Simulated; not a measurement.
**SiO₂ (triplet): one geometry, many settings at a displaced geometry (v1)**

Aim: run SiO₂ (triplet) at one geometry under a spread of methods and options, and see what each costs and gives.

Computed with an electronic-structure code, Gaussian basis. Level: the settings change from run to run.

22 further runs of the same task are left out: 12 that didn't finish, 10 set aside as unsound or not needed. Runs told in other sessions of the task aren't counted.

## Step 1: The geometry

The geometry is a PBE0/def2-TZVP stationary point (not a proven minimum) with its atoms shifted at random (size 0.040 Å).

3 atoms, charge 0, spin multiplicity 3.

Atoms are counted from 1 here; the program's logs count them from 0.

Bond lengths: Si1–O2 1.578 Å, Si1–O3 1.560 Å. Angles: O2–Si1–O3 110.1°.

## Step 2: MP2 on UHF/cc-pVDZ

The input, in.yaml:

```yaml
crystal:
  periodic: [false, false, false]
  atoms:
    - {symbol: Si, position_ang: [-0.012328, -0.478417, 0.017287]}
    - {symbol: O, position_ang: [-0.013161, 0.390254, -1.300409]}
    - {symbol: O, position_ang: [0.034803, 0.449564, 1.270064]}
basis:
  gaussian: {orbitals: cc-pVDZ}
magnetization: {spin_polarized: true, initial_magnetization: 2}
correlation: {method: mp2, electrons: all}
```

Command:

```sh
$ dft run in.yaml --threads 1 --pin off --events-out ev --progress --plain --max-ram 2393MiB
```

The program printed:

```text
Functional definition: HF
  name "HF"
  cite "Fock, Z. Phys. 61, 126 (1930) doi:10.1007/BF01340294"
  parent pbe
  exchange = exact_x
  correlation = 0
443 factors; integrals over basis functions are off by at most 3.6e-4 eV
mean field evaluation 1: about -11930.4779 eV, gradient 2.5e1 eV
mean field evaluation 2: about -11930.5281 eV, gradient 2.5e1 eV
mean field evaluation 4: about -11933.8960 eV, gradient 3.1e0 eV
mean field evaluation 8: about -11934.2817 eV, gradient 1.4e0 eV
mean field evaluation 16: about -11934.7317 eV, gradient 2.7e-2 eV
mean field evaluation 32: about -11934.6278 eV, gradient 5.8e-1 eV
mean field evaluation 64: about -11933.9845 eV, gradient 1.5e-1 eV
mean field evaluation 96: about -11933.6086 eV, gradient 2.5e0 eV
mean field -11934.73171321 eV, -438.5933008086 hartree, gradient 3.0e-6 eV, S^2 2.028778; 10 other end points of the search recorded, 0 dependent functions left out
reference -11934.73171321 eV, -438.5933008086 hartree; 16, 14 occupied and 30, 32 virtual orbitals, 443 factors
second order -10.35217767 eV of doubles, -0.00000000 eV of singles
Total energy: -11945.08389088 eV, -438.9737363211 hartree
```

Run time: 1.1 s. Hardware: 1 thread of Arm Neoverse V2, shared host.

From the report: ⟨S²⟩ of the determinant 2.029 (pure triplet: 2.00).

## Step 3: HF (UHF)/STO-3G

in.yaml: that of step 2 with these lines changed.

```diff
@@ -7,4 +7,5 @@
 basis:
-  gaussian: {orbitals: cc-pVDZ}
+  gaussian: {orbitals: STO-3G}
 magnetization: {spin_polarized: true, initial_magnetization: 2}
-correlation: {method: mp2, electrons: all}
+hamiltonian: {xc: hf}
+output: {orbitals: {seedname: orbitals}}
```

Launched as before.

The program printed:

```text
Functional definition: HF
  name "HF"
  cite "Fock, Z. Phys. 61, 126 (1930) doi:10.1007/BF01340294"
  parent pbe
  exchange = exact_x
  correlation = 0
235 factors; integrals over basis functions are off by at most 1.7e-5 eV
mean field evaluation 1: about -11782.7624 eV, gradient 1.9e1 eV
mean field evaluation 2: about -11782.8020 eV, gradient 1.9e1 eV
mean field evaluation 4: about -11787.4256 eV, gradient 4.3e0 eV
mean field evaluation 8: about -11788.6072 eV, gradient 5.2e-1 eV
mean field evaluation 16: about -11788.6184 eV, gradient 1.2e-5 eV
mean field evaluation 32: about -11788.0536 eV, gradient 1.7e0 eV
mean field evaluation 64: about -11787.7734 eV, gradient 3.6e0 eV
mean field evaluation 96: about -11788.5649 eV, gradient 5.3e-1 eV
mean field -11788.61835358 eV, -433.2237338814 hartree, gradient 1.2e-5 eV, S^2 2.020229; 3 other end points of the search recorded, 0 dependent functions left out
reference -11788.61835358 eV, -433.2237338814 hartree; 16, 14 occupied and 3, 5 virtual orbitals, 235 factors
Total energy: -11788.61835358 eV, -433.2237338814 hartree
```

Run time: 0.18 s. Hardware: 1 thread of Arm Neoverse V2, shared host.

From the report: ⟨S²⟩ of the determinant 2.020 (pure triplet: 2.00).

## Step 4: CASCI(8,5)/6-31G

The input, in.yaml:

```yaml
crystal:
  periodic: [false, false, false]
  atoms:
    - {symbol: Si, position_ang: [-0.012328, -0.478417, 0.017287]}
    - {symbol: O, position_ang: [-0.013161, 0.390254, -1.300409]}
    - {symbol: O, position_ang: [0.034803, 0.449564, 1.270064]}
basis:
  gaussian: {orbitals: 6-31G}
magnetization: {spin_polarized: false, initial_magnetization: 2}
hamiltonian: {pseudopotentials: {relativity: none}}
correlation: {active_space: {window: {electrons: 8, orbitals: 5}, fixed_orbitals: true}}
```

The command is unchanged.

The program printed (excerpt; [...] marks lines left out):

```text
Functional definition: HF
  name "HF"
  cite "Fock, Z. Phys. 61, 126 (1930) doi:10.1007/BF01340294"
  parent pbe
[...]
292 factors; integrals over basis functions are off by at most 1.1e-4 eV
[...]
mean field -11930.92517535 eV, -438.4534131227 hartree, gradient 4.2e-6 eV, S^2 2.000000; 13 other end points of the search recorded, 0 dependent functions left out
reference -11930.92517535 eV, -438.4534131227 hartree; 16, 14 occupied and 15, 17 virtual orbitals, 292 factors
state -11930.96958463 eV, -438.4550451335 hartree
Total energy: -11930.96958463 eV, -438.4550451335 hartree
```

Run time: 0.54 s. Hardware: 1 thread of Arm Neoverse V2, shared host.

From the report: 17 determinants; active occupations 2.00, 1.99, 1.99, 1.01, 1.01.

## Step 5: BCCD(T) on ROHF/STO-3G

The input, in.yaml:

```yaml
crystal:
  periodic: [false, false, false]
  atoms:
    - {symbol: Si, position_ang: [-0.012328, -0.478417, 0.017287]}
    - {symbol: O, position_ang: [-0.013161, 0.390254, -1.300409]}
    - {symbol: O, position_ang: [0.034803, 0.449564, 1.270064]}
basis:
  gaussian: {orbitals: STO-3G}
magnetization: {spin_polarized: false, initial_magnetization: 2}
correlation: {method: bccd_t, electrons: valence}
output: {forces: true}
```

Launched as before.

The program printed (excerpt; [...] marks lines left out):

```text
Functional definition: HF
  name "HF"
  cite "Fock, Z. Phys. 61, 126 (1930) doi:10.1007/BF01340294"
  parent pbe
[...]
235 factors; integrals over basis functions are off by at most 1.7e-5 eV
[...]
mean field -11788.50020426 eV, -433.2193919739 hartree, gradient 6.6e-7 eV, S^2 2.000000; 7 other end points of the search recorded, 0 dependent functions left out
[...]
determinant -11788.50020426 eV, -433.2193919739 hartree, with singles and doubles -11791.50678606 eV, -433.3298818173 hartree
determinant -11786.18801204 eV, -433.1344204772 hartree, with singles and doubles -11788.04234171 eV, -433.2025658358 hartree
determinant -11785.71632754 eV, -433.1170863916 hartree, with singles and doubles -11791.25312907 eV, -433.3205600947 hartree
determinant -11788.50020426 eV, -433.2193919739 hartree, with singles and doubles -11791.52843046 eV, -433.3306772343 hartree
determinant -11785.71632754 eV, -433.1170863916 hartree, with singles and doubles -11791.24297327 eV, -433.3201868762 hartree
[...]
7 core orbitals not correlated: weight in the atoms' cores, before any rotation towards them, 1.000 or more for the frozen orbitals, at most 0.000 for the correlated occupied ones
reference -11788.50020426 eV, -433.2193919739 hartree; 9, 7 occupied and 3, 5 virtual orbitals, 235 factors
second order -1.90668416 eV of doubles, -0.04941810 eV of singles
cycle   1  -2.92646825 eV  change    1.0e-1 eV  update   7.3e-2
[...]
cycle  22  -2.90661281 eV  change   -7.1e-8 eV  update   2.1e-7
perturbative correction -0.32096028 eV, -0.0117950726 hartree
[...]
Total energy: -11791.72777734 eV, -433.3380030972 hartree
Atom 0 at    -0.012328    -0.478417     0.017287 Å, force    -0.154354    -5.684058    -0.231259 eV/Å
Atom 1 at    -0.013161     0.390254    -1.300409 Å, force     0.013137     2.615226    -3.100328 eV/Å
Atom 2 at     0.034803     0.449564     1.270064 Å, force     0.141217     3.068832     3.331587 eV/Å
Dipole moment:    -0.003931    -0.145311    -0.005095 e Å
```

Run time: 1.1 s. Hardware: 1 thread of Arm Neoverse V2, shared host.

From the report: correlation -3.2276 eV; largest double amplitude 0.13.

## Step 6: NEVPT2(8,7)/cc-pVDZ

in.yaml: that of step 5 with these lines changed.

```diff
@@ -7,5 +7,5 @@
 basis:
-  gaussian: {orbitals: STO-3G}
+  gaussian: {orbitals: cc-pVDZ}
 magnetization: {spin_polarized: false, initial_magnetization: 2}
-correlation: {method: bccd_t, electrons: valence}
+correlation: {method: sc_nevpt2, electrons: outside_noble_gas, active_space: {window: {electrons: 8, orbitals: 7}}}
 output: {forces: true}
```

Same command.

The program printed (excerpt; [...] marks lines left out):

```text
Functional definition: HF
  name "HF"
  cite "Fock, Z. Phys. 61, 126 (1930) doi:10.1007/BF01340294"
  parent pbe
[...]
443 factors; integrals over basis functions are off by at most 3.6e-4 eV
[...]
mean field -11934.41329480 eV, -438.5815991480 hartree, gradient 1.9e-6 eV, S^2 2.000000; 10 other end points of the search recorded, 0 dependent functions left out
reference -11934.41329480 eV, -438.5815991480 hartree; 16, 14 occupied and 30, 32 virtual orbitals, 443 factors
state -11936.27872950 eV, -438.6501526089 hartree
state -11936.27872950 eV, -438.6501526089 hartree; corrected -11944.96895603 eV, -438.9695125435 hartree
[...]
Total energy: -11944.96895603 eV, -438.9695125435 hartree
Atom 0 at    -0.012328    -0.478417     0.017287 Å, force    -0.022990    -2.170579     1.903578 eV/Å
Atom 1 at    -0.013161     0.390254    -1.300409 Å, force    -0.011727     1.673585    -3.099465 eV/Å
Atom 2 at     0.034803     0.449564     1.270064 Å, force     0.034717     0.496994     1.195887 eV/Å
Dipole moment:    -0.018480    -0.551276    -0.216864 e Å
```

It took 6.5 s on 1 thread of Arm Neoverse V2, shared host.

From the report: 625 determinants; active occupations 1.97, 1.97, 1.95, 1.03, 1.00, 0.05, 0.03.

## Step 7: NEVPT2(2,4)/cc-pVDZ

in.yaml: that of step 6 with these lines changed.

```diff
@@ -9,3 +9,2 @@
 magnetization: {spin_polarized: false, initial_magnetization: 2}
-correlation: {method: sc_nevpt2, electrons: outside_noble_gas, active_space: {window: {electrons: 8, orbitals: 7}}}
-output: {forces: true}
+correlation: {method: sc_nevpt2, electrons: outside_noble_gas, active_space: {window: {electrons: 2, orbitals: 4}, states: [{multiplicity: 3, weights: [1, 0.5]}], root: 1}}
```

Launched as before.

The program printed (excerpt; [...] marks lines left out):

```text
Functional definition: HF
  name "HF"
  cite "Fock, Z. Phys. 61, 126 (1930) doi:10.1007/BF01340294"
  parent pbe
[...]
802 factors; integrals over basis functions are off by at most 1.2e-7 eV
[...]
mean field -11934.41350239 eV, -438.5816067769 hartree, gradient 1.6e-6 eV, S^2 2.000000; 10 other end points of the search recorded, 0 dependent functions left out
reference -11934.41350239 eV, -438.5816067769 hartree; 16, 14 occupied and 30, 32 virtual orbitals, 802 factors
state -11934.04733217 eV, -438.5681502693 hartree
state -11928.98108074 eV, -438.3819689633 hartree
state -11934.04733217 eV, -438.5681502693 hartree; corrected -11945.38589861 eV, -438.9848349004 hartree
state -11928.98108074 eV, -438.3819689633 hartree; corrected -11940.71480453 eV, -438.8131753591 hartree
WARN: 1 active orbitals are nearly empty or full. The corrections depend on them more than the energy does, and are more stable in an active space without them
Total energy: -11940.71480453 eV, -438.8131753591 hartree
```

Wall time 6 s (1 thread of Arm Neoverse V2, shared host).

From the report: 8 determinants; active occupations (of the averaged states) 1.00, 0.67, 0.33, 0.00. The report marks this result as in doubt.

## Step 8: MP2 on ROHF/6-31G

The input, in.yaml:

```yaml
crystal:
  periodic: [false, false, false]
  atoms:
    - {symbol: Si, position_ang: [-0.012328, -0.478417, 0.017287]}
    - {symbol: O, position_ang: [-0.013161, 0.390254, -1.300409]}
    - {symbol: O, position_ang: [0.034803, 0.449564, 1.270064]}
basis:
  gaussian: {orbitals: 6-31G, point_charges: [{charge: 0.50, position_ang: [4.755, -0.790, 0.748]}]}
magnetization: {spin_polarized: false, initial_magnetization: 2}
correlation: {method: mp2, electrons: valence}
accuracy: high
```

Launched as before.

The program printed (excerpt; [...] marks lines left out):

```text
Functional definition: HF
  name "HF"
  cite "Fock, Z. Phys. 61, 126 (1930) doi:10.1007/BF01340294"
  parent pbe
[...]
618 factors; integrals over basis functions are off by at most 3.6e-9 eV
[...]
mean field -11930.85602152 eV, -438.4508717660 hartree, gradient 1.7e-8 eV, S^2 2.000000; 11 other end points of the search recorded, 0 dependent functions left out
[...]
7 core orbitals not correlated: weight in the atoms' cores, before any rotation towards them, 1.000 or more for the frozen orbitals, at most 0.000 for the correlated occupied ones
reference -11930.85602152 eV, -438.4508717660 hartree; 9, 7 occupied and 15, 17 virtual orbitals, 618 factors
second order -6.20321858 eV of doubles, -0.08228591 eV of singles
Total energy: -11937.14152601 eV, -438.6818597956 hartree
```

Wall time 0.99 s (1 thread of Arm Neoverse V2, shared host).

## Step 9: CCSD(T) on UHF/cc-pVDZ

The input, in.yaml:

```yaml
crystal:
  periodic: [false, false, false]
  atoms:
    - {symbol: Si, position_ang: [-0.012328, -0.478417, 0.017287]}
    - {symbol: O, position_ang: [-0.013161, 0.390254, -1.300409]}
    - {symbol: O, position_ang: [0.034803, 0.449564, 1.270064]}
basis:
  gaussian: {orbitals: cc-pVDZ}
magnetization: {spin_polarized: true, initial_magnetization: 2}
correlation: {method: ccsd_t, electrons: outside_noble_gas, diis_vectors: 4}
```

Same command.

The program printed (excerpt; [...] marks lines left out):

```text
Functional definition: HF
  name "HF"
  cite "Fock, Z. Phys. 61, 126 (1930) doi:10.1007/BF01340294"
  parent pbe
[...]
443 factors; integrals over basis functions are off by at most 3.6e-4 eV
[...]
mean field -11934.73171321 eV, -438.5933008086 hartree, gradient 3.0e-6 eV, S^2 2.028778; 14 other end points of the search recorded, 0 dependent functions left out
determinant -11934.73171321 eV, -438.5933008086 hartree, with singles and doubles -11946.08607314 eV, -439.0105658400 hartree
determinant -11934.03353971 eV, -438.5676434060 hartree, with singles and doubles -11945.31919638 eV, -438.9823836389 hartree
determinant -11933.99258534 eV, -438.5661383607 hartree, with singles and doubles -11945.55819667 eV, -438.9911667373 hartree
determinant -11932.82659191 eV, -438.5232888925 hartree, with singles and doubles -11943.11520820 eV, -438.9013885673 hartree
determinant -11932.44781713 eV, -438.5093691757 hartree, with singles and doubles -11944.07111905 eV, -438.9365176428 hartree
determinant -11931.30701731 eV, -438.4674455559 hartree, with singles and doubles -11943.44049041 eV, -438.9133424678 hartree
determinant -11934.73171321 eV, -438.5933008086 hartree, with singles and doubles -11946.11326931 eV, -439.0115652807 hartree
determinant -11933.99258534 eV, -438.5661383607 hartree, with singles and doubles -11945.58125897 eV, -438.9920142613 hartree
7 core orbitals not correlated: weight in the atoms' cores, before any rotation towards them, 1.000 or more for the frozen orbitals, at most 0.000 for the correlated occupied ones
reference -11934.73171321 eV, -438.5933008086 hartree; 9, 7 occupied and 30, 32 virtual orbitals, 443 factors
second order -10.04624327 eV of doubles, -0.00000000 eV of singles
cycle   1  -11.38155928 eV  change   -3.2e-6 eV  update   3.3e-6
perturbative correction -0.41266531 eV, -0.0151651706 hartree
Total energy: -11946.52593780 eV, -439.0267305681 hartree
```

Run time: 9 s. Hardware: 1 thread of Arm Neoverse V2, shared host.

From the report: ⟨S²⟩ of the determinant 2.029 (pure triplet: 2.00); correlation -11.7942 eV; T1 0.078; largest double amplitude 0.10.

## Step 10: CCSDT on UHF/6-31G

in.yaml: that of step 9 with these lines changed.

```diff
@@ -7,4 +7,5 @@
 basis:
-  gaussian: {orbitals: cc-pVDZ}
+  gaussian: {orbitals: 6-31G}
 magnetization: {spin_polarized: true, initial_magnetization: 2}
-correlation: {method: ccsd_t, electrons: outside_noble_gas, diis_vectors: 4}
+correlation: {method: ccsdt, electrons: outside_noble_gas}
+accuracy: high
```

Launched as before.

The program printed (excerpt; [...] marks lines left out):

```text
Functional definition: HF
  name "HF"
  cite "Fock, Z. Phys. 61, 126 (1930) doi:10.1007/BF01340294"
  parent pbe
[...]
618 factors; integrals over basis functions are off by at most 3.6e-9 eV
[...]
mean field -11931.08216757 eV, -438.4591824804 hartree, gradient 7.3e-8 eV, S^2 2.021469; 14 other end points of the search recorded, 0 dependent functions left out
determinant -11931.08216757 eV, -438.4591824804 hartree, with singles and doubles -11938.40843935 eV, -438.7284180021 hartree
determinant -11930.42637874 eV, -438.4350826852 hartree, with singles and doubles -11937.80286369 eV, -438.7061635074 hartree
determinant -11930.41821564 eV, -438.4347826967 hartree, with singles and doubles -11938.12952899 eV, -438.7181682354 hartree
determinant -11929.20671787 eV, -438.3902609751 hartree, with singles and doubles -11935.34815214 eV, -438.6159545215 hartree
determinant -11929.11090394 eV, -438.3867398779 hartree, with singles and doubles -11936.73585003 eV, -438.6669514785 hartree
determinant -11927.88206889 eV, -438.3415810228 hartree, with singles and doubles -11935.89752896 eV, -438.6361437475 hartree
determinant -11931.08216757 eV, -438.4591824804 hartree, with singles and doubles -11938.43770829 eV, -438.7294936161 hartree
determinant -11930.41821564 eV, -438.4347826967 hartree, with singles and doubles -11938.15097847 eV, -438.7189564894 hartree
7 core orbitals not correlated: weight in the atoms' cores, before any rotation towards them, 1.000 or more for the frozen orbitals, at most 0.000 for the correlated occupied ones
reference -11931.08216757 eV, -438.4591824804 hartree; 9, 7 occupied and 15, 17 virtual orbitals, 618 factors
second order -6.20113043 eV of doubles, -0.00000000 eV of singles
cycle   1  -6.31767448 eV  change   -1.2e-1 eV  update   1.4e-1
[...]
cycle  44  -7.69505715 eV  change   9.0e-10 eV  update  4.9e-10
Total energy: -11938.77722473 eV, -438.7419706149 hartree
```

It took 13 s on 1 thread of Arm Neoverse V2, shared host.

From the report: ⟨S²⟩ of the determinant 2.021 (pure triplet: 2.00); correlation -7.6951 eV; T1 0.097; largest double amplitude 0.16.

## Step 11: All runs side by side

 † marks a result that the program doubts.

| level | correlated | functions | energy (eV) | time |
| --- | --- | --- | --- | --- |
| MP2 on UHF/cc-pVDZ | all | 46 | -11945.0839 | 1.1 s |
| HF (UHF)/STO-3G |  | 19 | -11788.6184 | 0.18 s |
| CASCI(8,5)/6-31G |  | 31 | -11930.9696 | 0.54 s |
| BCCD(T) on ROHF/STO-3G | valence | 19 | -11791.7278 | 1.1 s |
| NEVPT2(8,7)/cc-pVDZ | outside noble gas | 46 | -11944.9690 | 6.5 s |
| NEVPT2(2,4)/cc-pVDZ (excited root 1 of an average) † | outside noble gas | 46 | -11940.7148 | 6 s |
| MP2 on ROHF/6-31G (beside a point charge) | valence | 31 | -11937.1415 | 0.99 s |
| CCSD(T) on UHF/cc-pVDZ | outside noble gas | 46 | -11946.5259 | 9 s |
| CCSDT on UHF/6-31G | outside noble gas | 31 | -11938.7772 | 13 s |

## Step 12: Outcome

| quantity | value |
| --- | --- |
| runs | 9 |
| quickest | HF (UHF)/STO-3G, 0.18 s |
| slowest | CCSDT on UHF/6-31G, 13 s |

Total energies in different bases, with other cores or another treatment of relativity can't be set against each other. CCSDT on UHF/6-31G took 70 times as long as HF (UHF)/STO-3G; the jobs differ in more than the method.
